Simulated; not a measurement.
Given:

InAs:
```
InAs
1.0
    0.00000     3.09319     3.09319
    3.09319     0.00000     3.09319
    3.09319     3.09319     0.00000
In As
1 1
Direct
  0.00000   0.00000   0.00000
  0.75000   0.75000   0.75000
```

This is the PBE-relaxed structure.

Problem. All from PBE in a plane-wave PAW code, unless another level is named. Estimate the electronic character.

Solution. no gap, with almost no states at the Fermi level (zero-gap or semimetallic).

Problem. What about the formation energy from the elements (no fitted shifts)?

Solution. -243 meV/atom.

Problem. And the gap with spin–orbit coupling?

Solution. none (metallic).

Space group F-43m (zinc blende). The PBE relaxation kept the symmetry of its start. The measured gap is 0.44 eV (E0, Γ; static lattice; as given in arXiv:2302.06325), which this level misses. The references are the lowest solids computed at this level, not always the standard phases. Spin–orbit coupling is left out wherever it is not named.

Potentials: the earlier of the program's two PAW sets.
